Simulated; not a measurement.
Task: CaF2 (fluorite, Fm-3m) is relaxed with plane-wave PAW PBE. What lattice parameters of the conventional cell result?

Result: a = 5.511 Å.

Task: Is it a metal or does it have a gap at this level?

Result: A gap of 7.14 eV, indirect.

Measured, for comparison: gap (eV) 11.80 [indirect; temperature not stated; as given in E. Cadelano, G. Cappellini, The European Physical Journal B (2011), arXiv:1107.5962] against 7.14; a (Å) 5.466 [temperature not stated; as given in M. Råsander, M. A. Moram, The Journal of Chemical Physics (2015), arXiv:1505.02379] against 5.511. The calculation is for a static lattice.

Symmetry was held in the PBE relaxation.

Potentials: the later of the program's two PAW sets.
